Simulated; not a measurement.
### Question
KI (rock salt, space group No. 225) is relaxed with HSE06 (plane waves, PAW). What lattice parameters of the conventional cell result?

### Answer
a = 7.144 Å.

### Question
Is it a metal or does it have a gap at this level?

### Answer
A gap of 4.88 eV, direct.

Measured, for comparison: gap (eV) 6.10 [temperature not stated; as given in arXiv:cond-mat/9809176] against 4.88 (no spin–orbit coupling). The calculation is for a static lattice.

Space group Fm-3m (rock salt). Symmetry was held in the HSE06 relaxation. The hybrid was solved on a coarse mesh, the path and, where they were found, the r²SCAN edge points; its band edges are the extreme levels among these. Scalar-relativistic: spin–orbit coupling is off unless named, which matters more the heavier the elements.

Potentials: the later of the program's two PAW sets.
